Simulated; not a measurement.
fcc Ag was calculated with PBE (plane waves, PAW).

Run with plane-wave cutoff 500 eV, 4×4×4 k mesh, Fermi–Dirac smearing 0.1 eV, cell of 108 sites, scalar-relativistic PAW data made under PBE.

### Question
What does this level give for the vacancy formation energy and vacancy formation energy before relaxation?

### Answer

vacancy formation energy: 0.79 eV
vacancy formation energy before relaxation: 0.82 eV

Measured, for comparison: vacancy formation energy 1.21 ± 0.1 eV (midpoint of the printed range, monovacancy, our sources range from 1.06 to 1.21; as tabulated in Mehl and Papaconstantopoulos (1996), arXiv:mtrl-th/9602003). Computed (rounded) less measured: vacancy formation energy not scored (sources differ).

Note: energies are extrapolated to zero smearing, and mesh and cell size move such values by some hundredths of an eV or more.

Static lattice: no zero-point or thermal effects.

Cost on a shared machine: roughly 2.1 core-hours.

The program is a quantum-chemistry and plane-wave code.
